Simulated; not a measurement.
# C₄H₁₀S: single points with varied inputs

Aim: run C₄H₁₀S under a spread of inputs, and see what each costs and gives.

Method: the settings change from run to run; program: unnamed code, Gaussian basis.

### Step 1. The relaxed structure

The geometry comes from an earlier relaxation with PBE0-D4 in a triple-zeta def2 set; it is a stationary point, not always the lowest conformer.

SMILES `CCC(C)S`, 15 atoms, charge 0, spin multiplicity 1.

Atoms are counted from 1 here; the program's logs count them from 0.

Bond lengths: C1–C2 1.517 Å, C1–H6 1.092 Å, C1–H7 1.092 Å, C1–H8 1.094 Å, C2–C3 1.522 Å, C2–H9 1.097 Å, C2–H10 1.095 Å, C3–C4 1.519 Å, C3–S5 1.826 Å, C3–H11 1.094 Å, C4–H12 1.091 Å, C4–H13 1.094 Å, C4–H14 1.093 Å, S5–H15 1.341 Å. Angles: C2–C1–H6 110.9°, C2–C1–H7 111.4°, C2–C1–H8 111.3°, H6–C1–H7 107.4°, H6–C1–H8 107.6°, H7–C1–H8 108.1°, C1–C2–C3 114.9°, C1–C2–H9 109.2°, C1–C2–H10 110.0°, C3–C2–H9 107.1°, C3–C2–H10 108.6°, H9–C2–H10 106.6°, C2–C3–C4 111.5°, C2–C3–S5 113.3°, C2–C3–H11 109.4°, C4–C3–S5 106.5°, C4–C3–H11 109.1°, S5–C3–H11 106.9° and more.

### Step 2. B2PLYP/cc-pVDZ

Contents of in.yaml:

```yaml
crystal:
  periodic: [false, false, false]
  atoms:
    - {symbol: C, position_ang: [-0.447558, 1.534619, 1.069399]}
    - {symbol: C, position_ang: [0.495928, 0.531705, 0.433274]}
    - {symbol: C, position_ang: [-0.186393, -0.634941, -0.265870]}
    - {symbol: C, position_ang: [0.825357, -1.636455, -0.795108]}
    - {symbol: S, position_ang: [-1.204958, -0.125332, -1.692921]}
    - {symbol: H, position_ang: [0.106132, 2.287952, 1.633517]}
    - {symbol: H, position_ang: [-1.037825, 2.060237, 0.315642]}
    - {symbol: H, position_ang: [-1.139043, 1.044851, 1.761717]}
    - {symbol: H, position_ang: [1.148487, 0.107693, 1.206985]}
    - {symbol: H, position_ang: [1.150413, 1.035693, -0.285842]}
    - {symbol: H, position_ang: [-0.854664, -1.140191, 0.438224]}
    - {symbol: H, position_ang: [0.334772, -2.496165, -1.254414]}
    - {symbol: H, position_ang: [1.474412, -1.173674, -1.543738]}
    - {symbol: H, position_ang: [1.457642, -1.994870, 0.020999]}
    - {symbol: H, position_ang: [-2.144600, 0.548177, -1.012465]}
basis:
  gaussian: {orbitals: cc-pVDZ}
hamiltonian: {xc: {name: B2PLYP}}
output: {forces: true}
```

Run with:

```bash
dft run in.yaml --threads 4 --pin off --events-out ev --progress --plain --max-ram 10444MiB
```

The log of the run:

```text
Functional definition: B2PLYP
  name "B2PLYP"
  cite "Grimme, J. Chem. Phys. 124, 034108 (2006) doi:10.1063/1.2148954"
  cite "Becke, Phys. Rev. A 38, 3098 (1988) doi:10.1103/PhysRevA.38.3098"
  cite "Lee, Yang & Parr, Phys. Rev. B 37, 785 (1988) doi:10.1103/PhysRevB.37.785"
  parameter a = 0.53
  parameter c = 0.27
  exchange = (1 - a)*b88_x + a*exact_x
  correlation = (1 - c)*lyp_c + c*(mp2_os + mp2_ss)
1148 factors; integrals over basis functions are off by at most 8.1e-4 eV
mean field evaluation 1: about -15126.1643 eV, gradient 4.2e1 eV
mean field evaluation 2: about -15126.8883 eV, gradient 4.2e1 eV
mean field evaluation 4: about -15131.3956 eV, gradient 3.8e0 eV
mean field evaluation 8: about -15131.4393 eV, gradient 2.7e-1 eV
mean field evaluation 16: about -15131.4395 eV, gradient 5.1e-5 eV
mean field -15131.43954186 eV, -556.0701467051 hartree, gradient 4.7e-6 eV, S^2 0.000000; 0 other end points of the search recorded, 0 dependent functions left out
9 core orbitals not correlated: weight in the atoms' cores, before any rotation towards them, 1.000 or more for the frozen orbitals, at most 0.000 for the correlated occupied ones
reference -15131.43969992 eV, -556.0701525139 hartree; 16, 16 occupied and 99, 99 virtual orbitals, 1148 factors
second order -23.91231814 eV of doubles, -0.00000000 eV of singles
the calculation of the forces begins
Total energy: -15137.89602582 eV, -556.3074181144 hartree
Atom 0 at    -0.447558     1.534619     1.069399 Å, force     0.013100     0.028859     0.010061 eV/Å
Atom 1 at     0.495928     0.531705     0.433274 Å, force     0.014194     0.001414     0.034060 eV/Å
Atom 2 at    -0.186393    -0.634941    -0.265870 Å, force     0.071423    -0.041389     0.095393 eV/Å
Atom 3 at     0.825357    -1.636455    -0.795108 Å, force     0.028516    -0.045536     0.027635 eV/Å
Atom 4 at    -1.204958    -0.125332    -1.692921 Å, force    -0.130841     0.019256    -0.602050 eV/Å
Atom 5 at     0.106132     2.287952     1.633517 Å, force     0.149262     0.212036     0.158683 eV/Å
Atom 6 at    -1.037825     2.060237     0.315642 Å, force    -0.162555     0.143988    -0.188490 eV/Å
Atom 7 at    -1.139043     1.044851     1.761717 Å, force    -0.189412    -0.129133     0.192465 eV/Å
Atom 8 at     1.148487     0.107693     1.206985 Å, force     0.164970    -0.099078     0.210098 eV/Å
Atom 9 at     1.150413     1.035693    -0.285842 Å, force     0.174017     0.137711    -0.187111 eV/Å
Atom 10 at    -0.854664    -1.140191     0.438224 Å, force    -0.152018    -0.142616     0.215735 eV/Å
Atom 11 at     0.334772    -2.496165    -1.254414 Å, force    -0.125055    -0.237087    -0.122211 eV/Å
Atom 12 at     1.474412    -1.173674    -1.543738 Å, force     0.175456     0.122236    -0.201830 eV/Å
Atom 13 at     1.457642    -1.994870     0.020999 Å, force     0.177808    -0.108335     0.213856 eV/Å
Atom 14 at    -2.144600     0.548177    -1.012465 Å, force    -0.208864     0.137673     0.143706 eV/Å
Dipole moment:     0.077020    -0.001403     0.321800 e Å
```

It took 4.6 s on 4 threads of Intel Xeon, shared host; peak memory 0.47 GiB.

Largest force 0.616 eV/Å, dipole 1.59 D.

### Step 3. B97/6-31++G**

This run has atoms shaken by 0.15 Å.

Contents of in.yaml:

```yaml
crystal:
  periodic: [false, false, false]
  atoms:
    - {symbol: C, position_ang: [-0.349055, 1.435677, 1.118468]}
    - {symbol: C, position_ang: [0.593979, 0.513988, 0.393533]}
    - {symbol: C, position_ang: [-0.093708, -0.755109, 0.133069]}
    - {symbol: C, position_ang: [0.717115, -1.629372, -0.362682]}
    - {symbol: S, position_ang: [-1.214604, -0.241268, -1.793770]}
    - {symbol: H, position_ang: [-0.002626, 2.375452, 1.428261]}
    - {symbol: H, position_ang: [-1.049963, 1.860071, 0.406001]}
    - {symbol: H, position_ang: [-1.103468, 0.993978, 1.817125]}
    - {symbol: H, position_ang: [1.227242, 0.053863, 1.253430]}
    - {symbol: H, position_ang: [1.172906, 0.914779, -0.244783]}
    - {symbol: H, position_ang: [-0.939779, -0.988281, 0.618521]}
    - {symbol: H, position_ang: [0.034051, -2.469077, -1.370636]}
    - {symbol: H, position_ang: [1.584117, -1.209454, -1.713394]}
    - {symbol: H, position_ang: [1.597626, -2.104696, 0.079382]}
    - {symbol: H, position_ang: [-2.058882, 0.813932, -1.081202]}
basis:
  gaussian: {orbitals: "6-31++G**"}
hamiltonian: {xc: {name: B97}}
```

Same command.

The log of the run:

```text
Functional definition: B97
  name "B97"
  cite "Becke, J. Chem. Phys. 107, 8554 (1997) doi:10.1063/1.475007"
  parameter cx = 0.1943
  parameter cx0 = 0.8094
  parameter cx1 = 0.5073
  parameter cx2 = 0.7481
  parameter css0 = 0.1737
  parameter css1 = 2.3487
  parameter css2 = -2.4868
  parameter cos0 = 0.9454
  parameter cos1 = 0.7471
  parameter cos2 = -4.5961
  exchange = spin_sum(e_x_unif_s*poly(b97_u_x, cx0, cx1, cx2)) + cx*exact_x
  correlation = spin_sum(e_c_pw_same_spin*poly(b97_u_same, css0, css1, css2))
      + integral(e_c_pw_opposite_spin*poly(b97_u_opposite, cos0, cos1, cos2))
1666 factors; their error is unknown
mean field evaluation 1: about -15113.1310 eV, gradient 9.4e1 eV
mean field evaluation 2: about -14984.6482 eV, gradient 1.9e2 eV
mean field evaluation 4: about -15134.8816 eV, gradient 2.4e1 eV
mean field evaluation 8: about -15136.6773 eV, gradient 1.5e-1 eV
mean field evaluation 16: about -15136.6701 eV, gradient 5.3e-4 eV
mean field -15136.67006492 eV, -556.2623648825 hartree, gradient 5.2e-5 eV, S^2 0.000000; 0 other end points of the search recorded, 0 dependent functions left out
reference -15136.67012426 eV, -556.2623670631 hartree; 25, 25 occupied and 134, 134 virtual orbitals, 1666 factors
Total energy: -15136.67012426 eV, -556.2623670631 hartree
```

Wall time 3.1 s (4 threads of Intel Xeon, shared host); peak memory 0.38 GiB.

### Step 4. wB97/def2-TZVP

Options: a point charge of -1.00 e beside it.

Contents of in.yaml:

```yaml
crystal:
  periodic: [false, false, false]
  atoms:
    - {symbol: C, position_ang: [-0.447558, 1.534619, 1.069399]}
    - {symbol: C, position_ang: [0.495928, 0.531705, 0.433274]}
    - {symbol: C, position_ang: [-0.186393, -0.634941, -0.265870]}
    - {symbol: C, position_ang: [0.825357, -1.636455, -0.795108]}
    - {symbol: S, position_ang: [-1.204958, -0.125332, -1.692921]}
    - {symbol: H, position_ang: [0.106132, 2.287952, 1.633517]}
    - {symbol: H, position_ang: [-1.037825, 2.060237, 0.315642]}
    - {symbol: H, position_ang: [-1.139043, 1.044851, 1.761717]}
    - {symbol: H, position_ang: [1.148487, 0.107693, 1.206985]}
    - {symbol: H, position_ang: [1.150413, 1.035693, -0.285842]}
    - {symbol: H, position_ang: [-0.854664, -1.140191, 0.438224]}
    - {symbol: H, position_ang: [0.334772, -2.496165, -1.254414]}
    - {symbol: H, position_ang: [1.474412, -1.173674, -1.543738]}
    - {symbol: H, position_ang: [1.457642, -1.994870, 0.020999]}
    - {symbol: H, position_ang: [-2.144600, 0.548177, -1.012465]}
basis:
  gaussian: {orbitals: def2-TZVP, point_charges: [{charge: -1.00, position_ang: [4.998, -0.390, 0.396]}]}
hamiltonian: {xc: {name: wB97}}
output: {forces: true}
```

The command is unchanged.

The log of the run:

```text
Functional definition: wB97
  name "wB97"
  cite "Chai & Head-Gordon, J. Chem. Phys. 128, 084106 (2008) doi:10.1063/1.2834918"
  cite "Becke, J. Chem. Phys. 107, 8554 (1997) doi:10.1063/1.475007"
  parameter omega = 0.4/bohr
  parameter cx1 = 1.13116
  parameter cx2 = -2.74915
  parameter cx3 = 12.0900
  parameter cx4 = -5.71642
  parameter css1 = -2.55352
  parameter css2 = 11.8926
  parameter css3 = -26.9452
  parameter css4 = 17.0927
  parameter cos1 = 3.99051
  parameter cos2 = -17.0066
  parameter cos3 = 1.07292
  parameter cos4 = 8.88211
  # The coefficients of nought are those of the uniform gas.
  exchange = spin_sum(e_x_unif_sr(omega)*poly(b97_u_x, 1, cx1, cx2, cx3, cx4)) + exact_x_lr(omega)
  correlation = spin_sum(e_c_pw_same_spin*poly(b97_u_same, 1, css1, css2, css3, css4))
      + integral(e_c_pw_opposite_spin*poly(b97_u_opposite, 1, cos1, cos2, cos3, cos4))
1421 factors; their error is unknown
492 factors; integrals over basis functions are off by at most 1.6e-5 eV
mean field evaluation 1: about -15144.2315 eV, gradient 4.0e1 eV
mean field evaluation 2: about -15146.5615 eV, gradient 2.7e1 eV
mean field evaluation 4: about -15148.1997 eV, gradient 1.6e0 eV
mean field evaluation 8: about -15148.2058 eV, gradient 7.5e-2 eV
mean field evaluation 16: about -15148.1522 eV, gradient 1.8e-4 eV
mean field -15148.15219178 eV, -556.6843252616 hartree, gradient 7.3e-5 eV, S^2 0.000000; 0 other end points of the search recorded, 0 dependent functions left out
the calculation of the forces begins
reference -15148.15218040 eV, -556.6843248432 hartree; 25, 25 occupied and 196, 196 virtual orbitals, 1421 factors
Total energy: -15148.15218040 eV, -556.6843248432 hartree
Atom 0 at    -0.447558     1.534619     1.069399 Å, force    -0.094595     0.076983     0.026023 eV/Å
Atom 1 at     0.495928     0.531705     0.433274 Å, force     0.216412    -0.014149     0.023600 eV/Å
Atom 2 at    -0.186393    -0.634941    -0.265870 Å, force    -0.169654     0.016884    -0.129667 eV/Å
Atom 3 at     0.825357    -1.636455    -0.795108 Å, force     0.145785    -0.106142    -0.009889 eV/Å
Atom 4 at    -1.204958    -0.125332    -1.692921 Å, force    -0.138457     0.063664     0.199686 eV/Å
Atom 5 at     0.106132     2.287952     1.633517 Å, force     0.035948     0.001387     0.008420 eV/Å
Atom 6 at    -1.037825     2.060237     0.315642 Å, force    -0.059090     0.049067    -0.041399 eV/Å
Atom 7 at    -1.139043     1.044851     1.761717 Å, force    -0.059393    -0.033159     0.046243 eV/Å
Atom 8 at     1.148487     0.107693     1.206985 Å, force     0.051234     0.041049    -0.114004 eV/Å
Atom 9 at     1.150413     1.035693    -0.285842 Å, force     0.059800    -0.050657     0.066534 eV/Å
Atom 10 at    -0.854664    -1.140191     0.438224 Å, force    -0.057712    -0.013923     0.025854 eV/Å
Atom 11 at     0.334772    -2.496165    -1.254414 Å, force    -0.091038    -0.045695    -0.029017 eV/Å
Atom 12 at     1.474412    -1.173674    -1.543738 Å, force     0.073582     0.002544     0.088189 eV/Å
Atom 13 at     1.457642    -1.994870     0.020999 Å, force     0.086507     0.084792    -0.065236 eV/Å
Atom 14 at    -2.144600     0.548177    -1.012465 Å, force     0.100517    -0.059176    -0.102668 eV/Å
Dipole moment:     0.428845    -0.042016     0.414266 e Å
```

Run time: 7 s. Hardware: 4 threads of Intel Xeon, shared host; peak memory 0.47 GiB.

Largest force 0.251 eV/Å, dipole 2.87 D.

### Step 5. PBE0-DH/cc-pVDZ

This run has density fitting with def2-universal-jkfit.

in.yaml: that of step 4 with these lines changed.

```diff
@@ -19,4 +19,4 @@
 basis:
-  gaussian: {orbitals: def2-TZVP, point_charges: [{charge: -1.00, position_ang: [4.998, -0.390, 0.396]}]}
-hamiltonian: {xc: {name: wB97}}
+  gaussian: {orbitals: cc-pVDZ, fitting: {mean_field: def2-universal-jkfit}}
+hamiltonian: {xc: {name: PBE0-DH}}
 output: {forces: true}
```

Same command.

The log of the run:

```text
Functional definition: PBE0-DH
  name "PBE0-DH"
  cite "Brémond & Adamo, J. Chem. Phys. 135, 024106 (2011) doi:10.1063/1.3604569"
  cite "Perdew, Burke & Ernzerhof, Phys. Rev. Lett. 77, 3865 (1996) doi:10.1103/PhysRevLett.77.3865"
  parameter a = 1/2
  parameter c = 1/8
  exchange = (1 - a)*pbe_x + a*exact_x
  correlation = (1 - c)*pbe_c + c*(mp2_os + mp2_ss)
608 factors; integrals over basis functions are off by at most 2.8e-1 eV
mean field evaluation 1: about -15129.9353 eV, gradient 4.2e1 eV
mean field evaluation 2: about -15129.9348 eV, gradient 4.2e1 eV
mean field evaluation 4: about -15134.2833 eV, gradient 3.8e0 eV
mean field evaluation 8: about -15134.3198 eV, gradient 4.6e-2 eV
mean field evaluation 16: about -15134.3198 eV, gradient 3.9e-6 eV
mean field -15134.31975800 eV, -556.1759926961 hartree, gradient 3.9e-6 eV, S^2 0.000000; 0 other end points of the search recorded, 0 dependent functions left out
9 core orbitals not correlated: weight in the atoms' cores, before any rotation towards them, 1.000 or more for the frozen orbitals, at most 0.000 for the correlated occupied ones
reference -15134.31977653 eV, -556.1759933772 hartree; 16, 16 occupied and 99, 99 virtual orbitals, 608 factors
second order -24.22211547 eV of doubles, -0.00000000 eV of singles
the calculation of the forces begins
Total energy: -15137.34754097 eV, -556.2872616678 hartree
Atom 0 at    -0.447558     1.534619     1.069399 Å, force     0.115687    -0.121855    -0.069261 eV/Å
Atom 1 at     0.495928     0.531705     0.433274 Å, force    -0.179327    -0.004671     0.009873 eV/Å
Atom 2 at    -0.186393    -0.634941    -0.265870 Å, force     0.156106     0.034210    -0.037633 eV/Å
Atom 3 at     0.825357    -1.636455    -0.795108 Å, force    -0.095313     0.098285     0.076248 eV/Å
Atom 4 at    -1.204958    -0.125332    -1.692921 Å, force     0.034001    -0.024082    -0.220930 eV/Å
Atom 5 at     0.106132     2.287952     1.633517 Å, force     0.090399     0.121495     0.087886 eV/Å
Atom 6 at    -1.037825     2.060237     0.315642 Å, force    -0.097980     0.088441    -0.122286 eV/Å
Atom 7 at    -1.139043     1.044851     1.761717 Å, force    -0.107649    -0.076779     0.113115 eV/Å
Atom 8 at     1.148487     0.107693     1.206985 Å, force     0.090013    -0.061492     0.117422 eV/Å
Atom 9 at     1.150413     1.035693    -0.285842 Å, force     0.101509     0.080080    -0.115465 eV/Å
Atom 10 at    -0.854664    -1.140191     0.438224 Å, force    -0.098899    -0.092465     0.130693 eV/Å
Atom 11 at     0.334772    -2.496165    -1.254414 Å, force    -0.083806    -0.137276    -0.070704 eV/Å
Atom 12 at     1.474412    -1.173674    -1.543738 Å, force     0.099074     0.079420    -0.118967 eV/Å
Atom 13 at     1.457642    -1.994870     0.020999 Å, force     0.100547    -0.061462     0.129769 eV/Å
Atom 14 at    -2.144600     0.548177    -1.012465 Å, force    -0.124362     0.078150     0.090240 eV/Å
Dipole moment:     0.084593     0.001213     0.344425 e Å
```

Run time: 3.4 s. Hardware: 4 threads of Intel Xeon, shared host.

Largest force 0.225 eV/Å, dipole 1.70 D.

### Step 6. LC-wPBE/pcseg-2

Set apart from the defaults: high accuracy.

in.yaml: that of step 5 with these lines changed.

```diff
@@ -19,4 +19,4 @@
 basis:
-  gaussian: {orbitals: cc-pVDZ, fitting: {mean_field: def2-universal-jkfit}}
-hamiltonian: {xc: {name: PBE0-DH}}
-output: {forces: true}
+  gaussian: {orbitals: pcseg-2}
+hamiltonian: {xc: {name: LC-wPBE}}
+accuracy: high
```

Launched as before.

The log of the run:

```text
Functional definition: LC-wPBE
  name "LC-wPBE"
  cite "Vydrov & Scuseria, J. Chem. Phys. 125, 234109 (2006) doi:10.1063/1.2409292"
  cite "Heyd & Scuseria, J. Chem. Phys. 120, 7274 (2004) doi:10.1063/1.1668634"
  cite "Ernzerhof & Perdew, J. Chem. Phys. 109, 3313 (1998) doi:10.1063/1.476928"
  cite "Perdew, Burke & Ernzerhof, Phys. Rev. Lett. 77, 3865 (1996) doi:10.1103/PhysRevLett.77.3865"
  parent pbe
  parameter omega = 0.4/bohr
  exchange = pbe_x_sr(omega) + exact_x_lr(omega)
  correlation = pbe_c
5527 factors; integrals over basis functions are off by at most 3.2e-8 eV
871 factors; integrals over basis functions are off by at most 2.4e-9 eV
mean field evaluation 1: about -15138.1393 eV, gradient 4.8e1 eV
mean field evaluation 2: about -15141.0154 eV, gradient 3.3e1 eV
mean field evaluation 4: about -15143.6079 eV, gradient 1.9e0 eV
mean field evaluation 8: about -15143.6097 eV, gradient 8.2e-2 eV
mean field evaluation 16: about -15143.6097 eV, gradient 4.8e-5 eV
mean field -15143.60973234 eV, -556.5173929561 hartree, gradient 7.7e-8 eV, S^2 0.000000; 0 other end points of the search recorded, 0 dependent functions left out
reference -15143.60973234 eV, -556.5173929561 hartree; 25, 25 occupied and 269, 269 virtual orbitals, 5527 factors
Total energy: -15143.60973234 eV, -556.5173929561 hartree
```

Wall time 23 s (4 threads of Intel Xeon, shared host); peak memory 3.1 GiB.

### Step 7. revPBE/aug-cc-pVDZ

Options: D4 dispersion, the search for lower states set to full.

in.yaml: that of step 6 with these lines changed.

```diff
@@ -19,4 +19,4 @@
 basis:
-  gaussian: {orbitals: pcseg-2}
-hamiltonian: {xc: {name: LC-wPBE}}
-accuracy: high
+  gaussian: {orbitals: aug-cc-pVDZ}
+hamiltonian: {xc: {name: revPBE}, dispersion: d4}
+scf: {lower_state_search: full}
```

Same command.

The log of the run:

```text
Functional definition: revPBE
  name "revPBE"
  cite "Zhang & Yang, Phys. Rev. Lett. 80, 890 (1998) doi:10.1103/PhysRevLett.80.890"
  cite "Perdew, Burke & Ernzerhof, Phys. Rev. Lett. 77, 3865 (1996) doi:10.1103/PhysRevLett.77.3865"
  parameter kappa = 1.245
  parameter beta = 0.06672455060314922
  exchange = pbe_x(kappa = kappa, mu = beta*pi^2/3)
  correlation = pbe_c(beta = beta)
1922 factors; their error is unknown
mean field evaluation 1: about -15123.5740 eV, gradient 8.9e1 eV
mean field evaluation 2: about -15005.0003 eV, gradient 2.0e2 eV
mean field evaluation 4: about -15143.2283 eV, gradient 1.9e1 eV
mean field evaluation 8: about -15144.0983 eV, gradient 4.1e-1 eV
mean field evaluation 16: about -15144.0523 eV, gradient 5.0e-4 eV
mean field -15144.05225203 eV, -556.5336552548 hartree, gradient 6.5e-5 eV, S^2 0.000000; 0 other end points of the search recorded, 0 dependent functions left out
reference -15144.05237403 eV, -556.5336597383 hartree; 25, 25 occupied and 184, 184 virtual orbitals, 1922 factors
Total energy: -15145.11662445 eV, -556.5727702196 hartree
```

Run time: 3 s. Hardware: 4 threads of Intel Xeon, shared host; peak memory 0.32 GiB.

(Continued in part 2 of 2.)
